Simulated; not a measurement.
# C2H (doublet): one geometry, many settings at angle C2–C1–H3 = 67.7°

What do other methods and options give for C2H (doublet) at this geometry, and how long do they take?

Computed with an electronic-structure code, Gaussian basis. Level: the settings change from run to run.

16 further runs of the same task are left out: 12 that didn't finish, 4 set aside as unsound or not needed.

## (1) The system

The geometry derives from a PBE0/def2-TZVP stationary point (not a proven minimum). One angle is set to the value named; bond lengths are kept.

3 atoms, charge 0, spin multiplicity 2.

Atoms are counted from 1 here; the program's logs count them from 0.

Bond lengths: C1–C2 1.200 Å, C1–H3 1.066 Å, C2–H3 1.267 Å. Angles: C2–C1–H3 67.7°, C1–C2–H3 51.1°, C1–H3–C2 61.2°.

## (2) MP2 on ROHF/6-31G

in.yaml reads:

```yaml
crystal:
  periodic: [false, false, false]
  atoms:
    - {symbol: C, position_ang: [-0.513971, 0.000000, 0.296899]}
    - {symbol: C, position_ang: [0.482807, 0.000000, -0.371646]}
    - {symbol: H, position_ang: [0.371355, 0.000000, 0.890692]}
basis:
  gaussian: {orbitals: 6-31G}
magnetization: {spin_polarized: false, initial_magnetization: 1}
correlation: {method: mp2, electrons: outside_noble_gas}
```

Started as:

```
> dft run in.yaml --threads 1 --pin off --events-out ev --progress --plain --max-ram 2393MiB
```

Standard output:

```text
Functional definition: HF
  name "HF"
  cite "Fock, Z. Phys. 61, 126 (1930) doi:10.1007/BF01340294"
  parent pbe
  exchange = exact_x
  correlation = 0
286 factors; integrals over basis functions are off by at most 2.7e-4 eV
mean field evaluation 1: about -2067.4652 eV, gradient 1.1e1 eV
mean field evaluation 2: about -2067.4762 eV, gradient 1.1e1 eV
mean field evaluation 4: about -2067.9603 eV, gradient 3.8e0 eV
mean field evaluation 8: about -2067.9991 eV, gradient 6.6e-1 eV
mean field evaluation 16: about -2068.2682 eV, gradient 2.5e-4 eV
mean field evaluation 32: about -2067.5600 eV, gradient 4.7e-2 eV
mean field -2068.26817272 eV, -76.0074534250 hartree, gradient 3.0e-6 eV, S^2 0.750000; 8 other end points of the search recorded, 0 dependent functions left out
mean field evaluation 64: about -2067.4718 eV, gradient 9.4e0 eV
mean field evaluation 96: about -2067.1172 eV, gradient 1.1e1 eV
2 core orbitals not correlated: weight in the atoms' cores, before any rotation towards them, 1.000 or more for the frozen orbitals, at most 0.000 for the correlated occupied ones
reference -2068.26817272 eV, -76.0074534250 hartree; 5, 4 occupied and 13, 14 virtual orbitals, 286 factors
second order -4.25551422 eV of doubles, -0.06382425 eV of singles
Total energy: -2072.58751119 eV, -76.1661861861 hartree
```

Run time: 0.64 s. Hardware: 1 thread of Intel Xeon Platinum 8259CL at 2.50GHz, shared host.

## (3) MP2 on ROHF/STO-3G

in.yaml, as its differences from that of step 2:

```diff
@@ -7,4 +7,5 @@
 basis:
-  gaussian: {orbitals: 6-31G}
+  gaussian: {orbitals: STO-3G}
 magnetization: {spin_polarized: false, initial_magnetization: 1}
 correlation: {method: mp2, electrons: outside_noble_gas}
+output: {forces: true}
```

Same command.

Standard output (excerpt; [...] marks lines left out):

```text
Functional definition: HF
  name "HF"
  cite "Fock, Z. Phys. 61, 126 (1930) doi:10.1007/BF01340294"
  parent pbe
[...]
146 factors; integrals over basis functions are off by at most 5.0e-5 eV
[...]
mean field -2042.43086107 eV, -75.0579497348 hartree, gradient 3.2e-6 eV, S^2 0.750000; 7 other end points of the search recorded, 0 dependent functions left out
[...]
2 core orbitals not correlated: weight in the atoms' cores, before any rotation towards them, 1.000 or more for the frozen orbitals, at most 0.000 for the correlated occupied ones
reference -2042.43086107 eV, -75.0579497348 hartree; 5, 4 occupied and 4, 5 virtual orbitals, 146 factors
second order -3.09727420 eV of doubles, -0.06352922 eV of singles
[...]
Total energy: -2045.59166449 eV, -75.1741071180 hartree
Atom 0 at    -0.513971     0.000000     0.296899 Å, force   -14.845776    -0.000000     3.410082 eV/Å
Atom 1 at     0.482807     0.000000    -0.371646 Å, force    10.158195    -0.000000    -8.871293 eV/Å
Atom 2 at     0.371355     0.000000     0.890692 Å, force     4.687580     0.000000     5.461211 eV/Å
Dipole moment:     0.028548    -0.000000     0.196995 e Å
```

Wall time 0.24 s (1 thread of Intel Xeon Platinum 8259CL at 2.50GHz, shared host).

## (4) CASCI(1,3)/6-31G

in.yaml, as its differences from that of step 3:

```diff
@@ -7,5 +7,4 @@
 basis:
-  gaussian: {orbitals: STO-3G}
+  gaussian: {orbitals: 6-31G, point_charges: [{charge: 0.50, position_ang: [4.095, -0.275, 0.381]}]}
 magnetization: {spin_polarized: false, initial_magnetization: 1}
-correlation: {method: mp2, electrons: outside_noble_gas}
-output: {forces: true}
+correlation: {active_space: {window: {electrons: 1, orbitals: 3}, fixed_orbitals: true}}
```

The command is unchanged.

Standard output:

```text
Functional definition: HF
  name "HF"
  cite "Fock, Z. Phys. 61, 126 (1930) doi:10.1007/BF01340294"
  parent pbe
  exchange = exact_x
  correlation = 0
286 factors; integrals over basis functions are off by at most 2.7e-4 eV
mean field evaluation 1: about -2067.5060 eV, gradient 1.1e1 eV
mean field evaluation 2: about -2067.5169 eV, gradient 1.1e1 eV
mean field evaluation 4: about -2068.0357 eV, gradient 2.3e0 eV
mean field evaluation 8: about -2067.9136 eV, gradient 3.0e0 eV
mean field evaluation 16: about -2068.3873 eV, gradient 1.7e-6 eV
mean field evaluation 32: about -2068.3864 eV, gradient 2.3e-1 eV
mean field -2068.38732982 eV, -76.0118323677 hartree, gradient 8.5e-7 eV, S^2 0.750000; 5 other end points of the search recorded, 0 dependent functions left out
reference -2068.38732982 eV, -76.0118323677 hartree; 7, 6 occupied and 13, 14 virtual orbitals, 286 factors
state -2068.38732982 eV, -76.0118323677 hartree
Total energy: -2068.38732982 eV, -76.0118323677 hartree
```

It took 0.21 s on 1 thread of Intel Xeon Platinum 8259CL at 2.50GHz, shared host.

From the report: 3 determinants; active occupations 1.00, 0.00, 0.00. With so small a space the active step adds no correlation: the energy is the mean field's.

## (5) MP2 on UHF/6-31++G**

in.yaml reads:

```yaml
crystal:
  periodic: [false, false, false]
  atoms:
    - {symbol: C, position_ang: [-0.513971, 0.000000, 0.296899]}
    - {symbol: C, position_ang: [0.482807, 0.000000, -0.371646]}
    - {symbol: H, position_ang: [0.371355, 0.000000, 0.890692]}
basis:
  gaussian: {orbitals: "6-31++G**"}
magnetization: {spin_polarized: true, initial_magnetization: 1}
correlation: {method: mp2, electrons: all}
output: {forces: true}
```

The command is unchanged.

Standard output (excerpt; [...] marks lines left out):

```text
Functional definition: HF
  name "HF"
  cite "Fock, Z. Phys. 61, 126 (1930) doi:10.1007/BF01340294"
  parent pbe
[...]
395 factors; integrals over basis functions are off by at most 8.7e-4 eV
[...]
mean field -2070.13738731 eV, -76.0761457943 hartree, gradient 2.5e-6 eV, S^2 0.837451; 8 other end points of the search recorded, 0 dependent functions left out
reference -2070.13738731 eV, -76.0761457943 hartree; 7, 6 occupied and 37, 38 virtual orbitals, 395 factors
second order -6.30055093 eV of doubles, -0.00000000 eV of singles
[...]
Total energy: -2076.43793825 eV, -76.3076867705 hartree
Atom 0 at    -0.513971     0.000000     0.296899 Å, force    -8.834349     0.000000     1.587018 eV/Å
Atom 1 at     0.482807     0.000000    -0.371646 Å, force     5.670907    -0.000000    -4.556199 eV/Å
Atom 2 at     0.371355     0.000000     0.890692 Å, force     3.163442    -0.000000     2.969180 eV/Å
Dipole moment:    -0.013399    -0.000000     0.220336 e Å
```

Wall time 1.4 s (1 thread of Intel Xeon Platinum 8259CL at 2.50GHz, shared host).

From the report: ⟨S²⟩ of the determinant 0.837 (pure doublet: 0.75).

## (6) BCCD on UHF/def2-SVPD

in.yaml, as its differences from that of step 5:

```diff
@@ -7,5 +7,6 @@
 basis:
-  gaussian: {orbitals: "6-31++G**"}
+  gaussian: {orbitals: def2-SVPD}
 magnetization: {spin_polarized: true, initial_magnetization: 1}
-correlation: {method: mp2, electrons: all}
-output: {forces: true}
+hamiltonian: {pseudopotentials: {relativity: scalar}}
+correlation: {method: bccd, electrons: valence}
+scf: {omitted_lower_state_checks: [cluster_reference]}
```

Launched as before.

Standard output (excerpt; [...] marks lines left out):

```text
Functional definition: HF
  name "HF"
  cite "Fock, Z. Phys. 61, 126 (1930) doi:10.1007/BF01340294"
  parent pbe
[...]
485 factors; integrals over basis functions are off by at most 1.0e-3 eV
[...]
mean field -2069.11905020 eV, -76.0387225957 hartree, gradient 3.1e-6 eV, S^2 0.841091; 8 other end points of the search recorded, 0 dependent functions left out
2 core orbitals not correlated: weight in the atoms' cores, before any rotation towards them, 1.000 or more for the frozen orbitals, at most 0.000 for the correlated occupied ones
reference -2069.11905020 eV, -76.0387225957 hartree; 5, 4 occupied and 41, 42 virtual orbitals, 485 factors
second order -6.01414273 eV of doubles, -0.00000000 eV of singles
cycle   1  -6.36335395 eV  change   -3.5e-1 eV  update   9.5e-2
[...]
cycle  18  -6.93582899 eV  change    1.5e-6 eV  update   4.1e-6
WARN: the results are in doubt because among natural orbitals full CI differs from the method by -0.096 eV
Total energy: -2076.05487919 eV, -76.2936096097 hartree
Relativity: scalar
In doubt: among natural orbitals full CI differs from the method by -0.096 eV
Checks for a lower state left out: cluster_reference
```

Run time: 3.1 s. Hardware: 1 thread of Intel Xeon Platinum 8259CL at 2.50GHz, shared host.

From the report: ⟨S²⟩ of the determinant 0.841 (pure doublet: 0.75); correlation -6.9358 eV; largest double amplitude 0.09. Mind the lines of doubt at the end of the log.

## (7) CISD/def2-SVPD

in.yaml reads:

```yaml
crystal:
  periodic: [false, false, false]
  atoms:
    - {symbol: C, position_ang: [-0.513971, 0.000000, 0.296899]}
    - {symbol: C, position_ang: [0.482807, 0.000000, -0.371646]}
    - {symbol: H, position_ang: [0.371355, 0.000000, 0.890692]}
basis:
  gaussian: {orbitals: def2-SVPD}
magnetization: {spin_polarized: false, initial_magnetization: 1}
correlation: {active_space: {ras: {orbitals: [4, 1, 41], electrons: 9, max_holes: 2, max_particles: 2}, fixed_orbitals: true}}
```

The command is unchanged.

Standard output:

```text
Functional definition: HF
  name "HF"
  cite "Fock, Z. Phys. 61, 126 (1930) doi:10.1007/BF01340294"
  parent pbe
  exchange = exact_x
  correlation = 0
485 factors; integrals over basis functions are off by at most 1.0e-3 eV
mean field evaluation 1: about -2067.3168 eV, gradient 1.2e1 eV
mean field evaluation 2: about -2067.3239 eV, gradient 1.2e1 eV
mean field evaluation 4: about -2067.8091 eV, gradient 3.9e0 eV
mean field evaluation 8: about -2067.8673 eV, gradient 6.0e-1 eV
mean field evaluation 16: about -2068.1341 eV, gradient 1.3e-6 eV
mean field evaluation 32: about -2067.7965 eV, gradient 3.2e-6 eV
mean field evaluation 64: about -2067.7965 eV, gradient 2.9e-6 eV
mean field -2068.13412608 eV, -76.0025273016 hartree, gradient 3.5e-6 eV, S^2 0.750000; 8 other end points of the search recorded, 0 dependent functions left out
reference -2068.13412608 eV, -76.0025273016 hartree; 7, 6 occupied and 41, 42 virtual orbitals, 485 factors
state -2074.63085692 eV, -76.2412777566 hartree
Total energy: -2074.63085692 eV, -76.2412777566 hartree
```

Wall time 3.4 s (1 thread of Intel Xeon Platinum 8259CL at 2.50GHz, shared host).

From the report: 36,728 determinants.

## (8) The runs in one table

Where basis and cores are those of an earlier FCI/6-31G run (-2073.6757 eV), and the state is the same kind, the miss against it is given. † marks a result that the program doubts.

| level | correlated | functions | energy (eV) | from FCI (meV) | time |
| --- | --- | --- | --- | --- | --- |
| MP2 on ROHF/6-31G | outside noble gas | 20 | -2072.5875 | 1088.2 | 0.64 s |
| MP2 on ROHF/STO-3G | outside noble gas | 11 | -2045.5917 |  | 0.24 s |
| CASCI(1,3)/6-31G (beside a point charge) |  | 20 | -2068.3873 |  | 0.21 s |
| MP2 on UHF/6-31++G** | all | 44 | -2076.4379 |  | 1.4 s |
| BCCD on UHF/def2-SVPD (relativity set) † | valence | 48 | -2076.0549 |  | 3.1 s |
| CISD/def2-SVPD | outside noble gas | 48 | -2074.6309 |  | 3.4 s |

## (9) Outcome

| quantity | value |
| --- | --- |
| runs | 6 |
| quickest | CASCI(1,3)/6-31G (beside a point charge), 0.21 s |
| slowest | CISD/def2-SVPD, 3.4 s |

Total energies in different bases, with other cores or another treatment of relativity can't be set against each other. CISD/def2-SVPD took 16 times as long as CASCI(1,3)/6-31G (beside a point charge); the jobs differ in more than the method.
